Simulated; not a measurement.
According to the unnamed program at the r²SCAN level (PAW), TiSi$_{2}$ in the orthorhombic phase (Fddd; Si on 16f, Ti on 8a) relaxes to a = 4.775 Å, b = 8.226 Å, c = 8.530 Å. Its formation energy from the elements is -0.52 eV/atom, with no fitted shifts.

Electronic character: metallic (no gap).

Bader charges are Si -0.63, Ti +1.25 e.

Measured, for comparison: ΔH_f (eV/atom) -0.59 [room temperature; 298 K; as given in Amanda Wang, Ryan Kingsbury, Matthew McDermott et al., Scientific Reports (2021), doi:10.1038/s41598-021-94550-5] against -0.52. The calculation is for a static lattice.

Symmetry was held in the r²SCAN relaxation. No spin polarisation was allowed. The references are the lowest solids computed at this level, not always the standard phases.

Potentials: the later of the program's two PAW sets.
